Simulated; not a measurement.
# C₂H₅F₂NO: single points with varied inputs

Aim: run C₂H₅F₂NO under a spread of inputs, and see what each costs and gives.

Method: the settings change from run to run; program: unnamed code, Gaussian basis.

**1. The relaxed structure**

An earlier PBE0-D4 in a triple-zeta def2 set relaxation fixed the geometry.

SMILES `NC(F)OCF`, 11 atoms, charge 0, spin multiplicity 1.

Atoms are counted from 1 here; the program's logs count them from 0.

Bond lengths: N1–C2 1.395 Å, N1–H7 1.009 Å, N1–H8 1.012 Å, C2–F3 1.407 Å, C2–O4 1.384 Å, C2–H9 1.093 Å, O4–C5 1.379 Å, C5–F6 1.376 Å, C5–H10 1.093 Å, C5–H11 1.090 Å. Angles: C2–N1–H7 111.8°, C2–N1–H8 111.3°, H7–N1–H8 110.6°, N1–C2–F3 112.9°, N1–C2–O4 107.7°, N1–C2–H9 111.5°, F3–C2–O4 107.5°, F3–C2–H9 104.9°, O4–C2–H9 112.4°, C2–O4–C5 115.3°, O4–C5–F6 110.4°, O4–C5–H10 112.0°, O4–C5–H11 106.7°, F6–C5–H10 107.3°, F6–C5–H11 108.3°, H10–C5–H11 112.1°.

**2. CAM-B3LYP/def2-TZVPP**

This run has multiplicity 3, atoms shaken by 0.03 Å, density fitting with def2-universal-jkfit, high accuracy, the search for lower states set to full.

in.yaml

```yaml
crystal:
  periodic: [false, false, false]
  atoms:
    - {symbol: N, position_ang: [-0.002160, -1.836406, -0.465919]}
    - {symbol: C, position_ang: [0.286362, -0.620888, 0.144655]}
    - {symbol: F, position_ang: [1.583940, -0.209294, -0.047232]}
    - {symbol: O, position_ang: [-0.546215, 0.323726, -0.445565]}
    - {symbol: C, position_ang: [-0.478813, 1.584582, 0.141082]}
    - {symbol: F, position_ang: [-1.091488, 1.562665, 1.338701]}
    - {symbol: H, position_ang: [0.612775, -2.608571, -0.076661]}
    - {symbol: H, position_ang: [0.027741, -1.813861, -1.469265]}
    - {symbol: H, position_ang: [0.147579, -0.688871, 1.227646]}
    - {symbol: H, position_ang: [0.490058, 1.864012, 0.309092]}
    - {symbol: H, position_ang: [-0.997768, 2.263528, -0.510420]}
basis:
  gaussian: {orbitals: def2-TZVPP, fitting: {mean_field: def2-universal-jkfit}}
magnetization: {spin_polarized: true, initial_magnetization: 2}
hamiltonian: {xc: {name: CAM-B3LYP}}
accuracy: high
scf: {lower_state_search: full}
output: {forces: true}
```

Command:

```bash
$ dft run in.yaml --threads 4 --pin off --events-out ev --progress --plain --max-ram 10444MiB
```

The program printed (excerpt; [...] marks lines left out):

```text
Functional definition: CAM-B3LYP
  name "CAM-B3LYP"
  cite "Yanai, Tew & Handy, Chem. Phys. Lett. 393, 51 (2004) doi:10.1016/j.cplett.2004.06.011"
  cite "Iikura, Tsuneda, Yanai & Hirao, J. Chem. Phys. 115, 3540 (2001) doi:10.1063/1.1383587"
  cite "Becke, Phys. Rev. A 38, 3098 (1988) doi:10.1103/PhysRevA.38.3098"
  cite "Lee, Yang & Parr, Phys. Rev. B 37, 785 (1988) doi:10.1103/PhysRevB.37.785"
  cite "Vosko, Wilk & Nusair, Can. J. Phys. 58, 1200 (1980) doi:10.1139/p80-159"
[...]
  # Exact exchange under (alpha + beta erf(omega r))/r, Becke's under what is left of 1/r.
[...]
548 factors; integrals over basis functions are off by at most 1.6e0 eV
548 factors; integrals over basis functions are off by at most 8.2e-7 eV
[...]
mean field -11120.26222946 eV, -408.6620993482 hartree, gradient 6.8e-8 eV, S^2 2.003448; 10 other end points of the search recorded, 0 dependent functions left out
[...]
reference -11120.26224970 eV, -408.6621000918 hartree; 26, 24 occupied and 230, 232 virtual orbitals, 548 factors
Total energy: -11120.26224970 eV, -408.6621000918 hartree
Atom 0 at    -0.002160    -1.836406    -0.465919 Å, force     1.426742     0.956791    -0.172691 eV/Å
Atom 1 at     0.286362    -0.620888     0.144655 Å, force    -1.239551     3.147286     1.407380 eV/Å
Atom 2 at     1.583940    -0.209294    -0.047232 Å, force    -0.075171    -1.022611    -0.381269 eV/Å
Atom 3 at    -0.546215     0.323726    -0.445565 Å, force     0.148287    -0.353746     0.128520 eV/Å
Atom 4 at    -0.478813     1.584582     0.141082 Å, force    -1.822835    -0.677941    -0.752799 eV/Å
Atom 5 at    -1.091488     1.562665     1.338701 Å, force    -0.659205    -0.021765     1.035470 eV/Å
Atom 6 at     0.612775    -2.608571    -0.076661 Å, force     0.829327    -2.825193     1.524102 eV/Å
Atom 7 at     0.027741    -1.813861    -1.469265 Å, force    -0.979077    -0.100519    -2.530013 eV/Å
Atom 8 at     0.147579    -0.688871     1.227646 Å, force    -0.007650    -0.090871    -0.192033 eV/Å
Atom 9 at     0.490058     1.864012     0.309092 Å, force     2.608987     0.785174     0.256490 eV/Å
Atom 10 at    -0.997768     2.263528    -0.510420 Å, force    -0.229854     0.203397    -0.323157 eV/Å
Dipole moment:    -0.238575     0.726874    -0.033397 e Å
```

Wall time 69 s (4 threads of Intel Xeon Platinum 8488C, shared host); peak memory 0.95 GiB.

Largest force 3.664 eV/Å, dipole 3.68 D, ⟨S²⟩ 2.003.

**3. B97M-V/aug-cc-pVDZ**

in.yaml

```yaml
crystal:
  periodic: [false, false, false]
  atoms:
    - {symbol: N, position_ang: [-0.004132, -1.846916, -0.470830]}
    - {symbol: C, position_ang: [0.279977, -0.620889, 0.130346]}
    - {symbol: F, position_ang: [1.605468, -0.200414, -0.083092]}
    - {symbol: O, position_ang: [-0.552668, 0.328073, -0.435869]}
    - {symbol: C, position_ang: [-0.489215, 1.581956, 0.133424]}
    - {symbol: F, position_ang: [-1.098155, 1.580868, 1.367329]}
    - {symbol: H, position_ang: [0.588856, -2.583263, -0.117523]}
    - {symbol: H, position_ang: [0.065246, -1.787627, -1.478638]}
    - {symbol: H, position_ang: [0.174063, -0.673332, 1.217423]}
    - {symbol: H, position_ang: [0.542231, 1.912913, 0.279579]}
    - {symbol: H, position_ang: [-1.046171, 2.251931, -0.521550]}
basis:
  gaussian: {orbitals: aug-cc-pVDZ}
hamiltonian: {xc: {name: B97M-V}}
output: {forces: true}
```

Same command.

The program printed (excerpt; [...] marks lines left out):

```text
Functional definition: B97M-V
  name "B97M-V"
  cite "Mardirossian & Head-Gordon, J. Chem. Phys. 142, 074111 (2015) doi:10.1063/1.4907719"
  cite "Becke, J. Chem. Phys. 107, 8554 (1997) doi:10.1063/1.475007"
  cite "Vydrov & Van Voorhis, J. Chem. Phys. 133, 244103 (2010) doi:10.1063/1.3521275"
  # Of w^i u^j: cxij and so on, Table III.
[...]
  gx(w, u) = cx00 + cx01*u + cx02*u^2 + (cx10 + cx11*u)*w
  gss(w, u) = css00 + css02*u^2 + css10*w + (css32*w^3 + css42*w^4)*u^2
  gos(w, u) = cos00 + cos01*u + cos03*u^3 + cos10*w + cos32*w^3*u^2
[...]
      + integral(e_c_pw_mod_opposite_spin*gos(b97_w_opposite, b97_u_opposite)) + vv10(b, c)
1559 factors; their error is unknown
[...]
mean field -11125.07078476 eV, -408.8388104962 hartree, gradient 8.4e-6 eV, S^2 0.000000; 0 other end points of the search recorded, 0 dependent functions left out
[...]
Atom 1 at     0.279977    -0.620889     0.130346 Å, force    -0.193394    -0.226965     0.324637 eV/Å
Atom 2 at     1.605468    -0.200414    -0.083092 Å, force     0.465229     0.200448    -0.076417 eV/Å
Atom 3 at    -0.552668     0.328073    -0.435869 Å, force    -0.276886    -0.122903    -0.327249 eV/Å
Atom 4 at    -0.489215     1.581956     0.133424 Å, force     0.340556     0.253741    -0.348759 eV/Å
Atom 5 at    -1.098155     1.580868     1.367329 Å, force    -0.224699    -0.047585     0.454570 eV/Å
Atom 6 at     0.588856    -2.583263    -0.117523 Å, force     0.056804     0.057010    -0.050851 eV/Å
Atom 7 at     0.065246    -1.787627    -1.478638 Å, force     0.085670    -0.003637     0.001169 eV/Å
Atom 8 at     0.174063    -0.673332     1.217423 Å, force     0.009615     0.004495     0.027017 eV/Å
Atom 9 at     0.542231     1.912913     0.279579 Å, force     0.027446     0.003061     0.023371 eV/Å
Atom 10 at    -1.046171     2.251931    -0.521550 Å, force    -0.024312    -0.011206    -0.010429 eV/Å
Dipole moment:     0.159956    -0.130143    -0.174875 e Å
```

Wall time 4.9 s (4 threads of Intel Xeon Platinum 8488C, shared host).

Largest force 0.550 eV/Å, dipole 1.30 D.

**4. wB97X-V/aug-pcseg-2**

This run has multiplicity 3, density fitting with cc-pVTZ-jkfit, the search for lower states set to light.

Edit in.yaml of step 3 so:

```diff
@@ -15,4 +15,5 @@
 basis:
-  gaussian: {orbitals: aug-cc-pVDZ}
-hamiltonian: {xc: {name: B97M-V}}
-output: {forces: true}
+  gaussian: {orbitals: aug-pcseg-2, fitting: {mean_field: cc-pVTZ-jkfit}}
+magnetization: {spin_polarized: true, initial_magnetization: 2}
+hamiltonian: {xc: {name: wB97X-V}}
+scf: {lower_state_search: light}
```

The command is unchanged.

The program printed (excerpt; [...] marks lines left out):

```text
Functional definition: wB97X-V
  name "wB97X-V"
  cite "Mardirossian & Head-Gordon, Phys. Chem. Chem. Phys. 16, 9904 (2014) doi:10.1039/C3CP54374A"
  cite "Becke, J. Chem. Phys. 107, 8554 (1997) doi:10.1063/1.475007"
  cite "Vydrov & Van Voorhis, J. Chem. Phys. 133, 244103 (2010) doi:10.1063/1.3521275"
[...]
      + integral(e_c_pw_opposite_spin*poly(b97_u_opposite, cos0, cos1)) + vv10(b, c)
624 factors; integrals over basis functions are off by at most 7.9e-1 eV
624 factors; integrals over basis functions are off by at most 4.9e-3 eV
[...]
mean field -11120.38565460 eV, -408.6666351386 hartree, gradient 2.6e-5 eV, S^2 2.003730; 6 other end points of the search recorded, 0 dependent functions left out
reference -11120.38565649 eV, -408.6666352080 hartree; 26, 24 occupied and 365, 367 virtual orbitals, 624 factors
Total energy: -11120.38565649 eV, -408.6666352080 hartree
```

Wall time 35 s (4 threads of Intel Xeon Platinum 8488C, shared host); peak memory 1.8 GiB.

⟨S²⟩ 2.004.

**5. r2SCAN/def2-SVP**

This run has multiplicity 3.

Edit in.yaml of step 4 so:

```diff
@@ -15,5 +15,5 @@
 basis:
-  gaussian: {orbitals: aug-pcseg-2, fitting: {mean_field: cc-pVTZ-jkfit}}
+  gaussian: {orbitals: def2-SVP}
 magnetization: {spin_polarized: true, initial_magnetization: 2}
-hamiltonian: {xc: {name: wB97X-V}}
-scf: {lower_state_search: light}
+hamiltonian: {xc: {name: r2SCAN}}
+output: {forces: true}
```

Same command.

The program printed (excerpt; [...] marks lines left out):

```text
Functional definition: r2SCAN
  name "r2SCAN"
  cite "Furness, Kaplan, Ning, Perdew & Sun, J. Phys. Chem. Lett. 11, 8208 (2020) doi:10.1021/acs.jpclett.0c02405"
  cite "Furness, Kaplan, Ning, Perdew & Sun, J. Phys. Chem. Lett. 11, 9248 (2020) doi:10.1021/acs.jpclett.0c03077"
  parent r2scan
[...]
1217 factors; their error is unknown
[...]
mean field -11104.72336156 eV, -408.0910564854 hartree, gradient 4.2e-5 eV, S^2 2.004711; 4 other end points of the search recorded, 0 dependent functions left out
[...]
reference -11104.72337231 eV, -408.0910568806 hartree; 26, 24 occupied and 83, 85 virtual orbitals, 1217 factors
Total energy: -11104.72337231 eV, -408.0910568806 hartree
Atom 0 at    -0.004132    -1.846916    -0.470830 Å, force     0.309616     2.668555     0.461607 eV/Å
Atom 1 at     0.279977    -0.620889     0.130346 Å, force    -0.691570     3.067565     1.461476 eV/Å
Atom 2 at     1.605468    -0.200414    -0.083092 Å, force    -0.536623    -1.212751    -0.399965 eV/Å
Atom 3 at    -0.552668     0.328073    -0.435869 Å, force    -0.011821    -0.816354    -0.273399 eV/Å
Atom 4 at    -0.489215     1.581956     0.133424 Å, force    -0.305725     0.518696     0.671446 eV/Å
Atom 5 at    -1.098155     1.580868     1.367329 Å, force     0.043280    -0.129895    -0.022725 eV/Å
Atom 6 at     0.588856    -2.583263    -0.117523 Å, force     1.881870    -4.173028     2.296822 eV/Å
Atom 7 at     0.065246    -1.787627    -1.478638 Å, force    -0.866091    -0.057925    -4.153665 eV/Å
Atom 8 at     0.174063    -0.673332     1.217423 Å, force    -0.032770    -0.098684     0.271224 eV/Å
Atom 9 at     0.542231     1.912913     0.279579 Å, force     0.326951     0.062120    -0.040545 eV/Å
Atom 10 at    -1.046171     2.251931    -0.521550 Å, force    -0.117117     0.171701    -0.272276 eV/Å
Dipole moment:    -0.182935     0.591245     0.160005 e Å
```

Run time: 4.1 s. Hardware: 4 threads of Intel Xeon Platinum 8488C, shared host.

Largest force 5.122 eV/Å, dipole 3.07 D, ⟨S²⟩ 2.005.

**6. LC-wPBE/x2c-TZVPPall**

Set apart from the defaults: a grid of angular degree 23, a point charge of 0.50 e beside it, the search for lower states set to light.

Edit in.yaml of step 5 so:

```diff
@@ -15,5 +15,5 @@
 basis:
-  gaussian: {orbitals: def2-SVP}
-magnetization: {spin_polarized: true, initial_magnetization: 2}
-hamiltonian: {xc: {name: r2SCAN}}
+  gaussian: {orbitals: x2c-TZVPPall, final_grid: {core_spheres: 8, valence_spheres: 7, degree: 23}, point_charges: [{charge: 0.50, position_ang: [5.969, 0.250, 0.216]}]}
+hamiltonian: {xc: {name: LC-wPBE}}
+scf: {lower_state_search: light}
 output: {forces: true}
```

Same command.

The program printed (excerpt; [...] marks lines left out):

```text
Functional definition: LC-wPBE
  name "LC-wPBE"
  cite "Vydrov & Scuseria, J. Chem. Phys. 125, 234109 (2006) doi:10.1063/1.2409292"
  cite "Heyd & Scuseria, J. Chem. Phys. 120, 7274 (2004) doi:10.1063/1.1668634"
  cite "Ernzerhof & Perdew, J. Chem. Phys. 109, 3313 (1998) doi:10.1063/1.476928"
  cite "Perdew, Burke & Ernzerhof, Phys. Rev. Lett. 77, 3865 (1996) doi:10.1103/PhysRevLett.77.3865"
  parent pbe
[...]
1273 factors; their error is unknown
378 factors; integrals over basis functions are off by at most 2.0e-5 eV
[...]
mean field -11132.85746788 eV, -409.1249658226 hartree, gradient 3.2e-5 eV, S^2 0.000000; 0 other end points of the search recorded, 0 dependent functions left out
[...]
reference -11132.85746788 eV, -409.1249658229 hartree; 25, 25 occupied and 231, 231 virtual orbitals, 1273 factors
Total energy: -11132.85746788 eV, -409.1249658229 hartree
Relativity: scalar
[...]
Atom 1 at     0.279977    -0.620889     0.130346 Å, force    -0.508179    -0.045451     0.074299 eV/Å
Atom 2 at     1.605468    -0.200414    -0.083092 Å, force     0.285894     0.047856    -0.058586 eV/Å
Atom 3 at    -0.552668     0.328073    -0.435869 Å, force     0.171253    -0.087465     0.055105 eV/Å
Atom 4 at    -0.489215     1.581956     0.133424 Å, force    -0.065516     0.106777    -0.041574 eV/Å
Atom 5 at    -1.098155     1.580868     1.367329 Å, force     0.037723    -0.023259    -0.002540 eV/Å
Atom 6 at     0.588856    -2.583263    -0.117523 Å, force    -0.099280    -0.006431     0.000699 eV/Å
Atom 7 at     0.065246    -1.787627    -1.478638 Å, force    -0.078748    -0.015331     0.055556 eV/Å
Atom 8 at     0.174063    -0.673332     1.217423 Å, force     0.016709     0.028309    -0.056807 eV/Å
Atom 9 at     0.542231     1.912913     0.279579 Å, force    -0.056634    -0.017586    -0.005071 eV/Å
Atom 10 at    -1.046171     2.251931    -0.521550 Å, force     0.043498    -0.028358     0.045235 eV/Å
Dipole moment:     0.113780    -0.126460    -0.178266 e Å
```

Wall time 2.4 s (4 threads of Intel Xeon Platinum 8488C, shared host).

Largest force 0.516 eV/Å, dipole 1.18 D.

(Part 1 of 2 ends here.)
